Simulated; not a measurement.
## Data sheet: MoSe2 (DFT)

MoSe₂:
```xyz
6
Lattice="3.3073 0.0000 0.0000 -1.6537 2.8642 0.0000 0.0000 0.0000 13.1651" Properties=species:S:1:pos:R:3 pbc="T T T"
Mo     1.6537     0.9547     9.8738
Mo     0.0000     1.9095     3.2913
Se     0.0000     1.9095    11.5287
Se     1.6537     0.9547     1.6364
Se     1.6537     0.9547     4.9461
Se     0.0000     1.9095     8.2189
```

Space group P6_3/mmc (No. 194); conventional cell a = 3.307 Å, b = 3.307 Å, c = 13.165 Å, α = 90.00°, β = 90.00°, γ = 120.00°.

Method: DFT-r²SCAN+D4 with PAW potentials. Geometry: relaxed at this level of theory. Other levels are named where they apply.

### Cell and energy

```yaml
volume_per_atom: 20.79 Å³
density: 6.76 g/cm³
Formation energy from the elements (no fitted shifts): -0.76 eV/atom
```

### Electronic structure

```yaml
band_gap: 1.03 eV (indirect)
valence_band_maximum: at Γ
conduction_band_minimum: on the K–Γ line, 45 % of the way from K (6 equivalent valleys)
smallest_direct_gap_on_the_standard_path: 1.49 eV
electron_effective_mass: 0.51, 0.55, 0.80 mₑ (principal values)
Electron effective mass with spin–orbit coupling: 0.51, 0.56, 0.80 mₑ (principal values)
hole_effective_mass: 0.86, 0.86, 1.1 mₑ (principal values)
Hole effective mass with spin–orbit coupling: 0.85, 0.85, 1.1 mₑ (principal values)
HSE06 gap on the r²SCAN+D4 cell: 1.42 eV
Gap with spin–orbit coupling: 1.02 eV
```

### Mechanics

```yaml
Bulk modulus (Birch–Murnaghan fit): 32.5 GPa
Pressure derivative B′: 13.1
Elastic constants (relaxed ions, GPa): C11 = 182, C12 = 45.1, C13 = 9.7, C33 = 42.2, C44 = 13.8
mechanical_stability: stable (all eigenvalues of C positive)
hill_bulk_and_shear_moduli: 47.0 and 32.8 GPa
Young's modulus: 79.9 GPa
Poisson's ratio: 0.22
debye_temperature_from_the_elastic_constants: 264 K
```

### Dielectric response

```yaml
Electronic dielectric constant ε∞ (DFPT): 15.9 (xx = yy), 6.54 (zz)
Static dielectric constant ε0 (ions relaxed, cell fixed): 16.3 (xx = yy), 6.60 (zz)
Born charges (a third of the trace): Mo -1.33, Se +0.67 e
```

### Phonons

```yaml
Highest zone-centre frequency (without LO–TO term): 355 cm⁻¹
zone_centre_stability: no imaginary mode at Γ
```

### Charges

```yaml
bader_charges: Mo +1.06, Se -0.53 e
```

Measured values beside these (the calculation is for a static lattice, so differences also hold thermal and zero-point effects unless the basis says static lattice):

| quantity | measured | r²SCAN+D4 | basis and source |
|---|---|---|---|
| gap (eV) | 1.09 | 1.03 (1.02 with spin–orbit coupling); HSE06 1.42 | bulk 2H; room temperature; as given in Carlos M. O. Bastos, Rafael Besse, Juarez L. F. Da Silva et al., Physical Review Materials (2019), arXiv:1903.08112 |
| a (Å) | 3.289 | 3.307 | room temperature; 300 K; as given in arXiv:1605.07067 |
| c (Å) | 12.927 | 13.165 | room temperature; 300 K; as given in arXiv:1605.07067 |

The cell was relaxed with r²SCAN+D4 under the symmetry of its start. No spin polarisation was allowed. The references are the lowest solids computed at this level, not always the standard phases. Scalar-relativistic: spin–orbit coupling is off unless named, which matters more the heavier the elements.

Potentials: the earlier of the program's two PAW sets. The files were generated under PBE; for other functionals the program regenerates the frozen cores, and for LDA and PBEsol the local potential too.
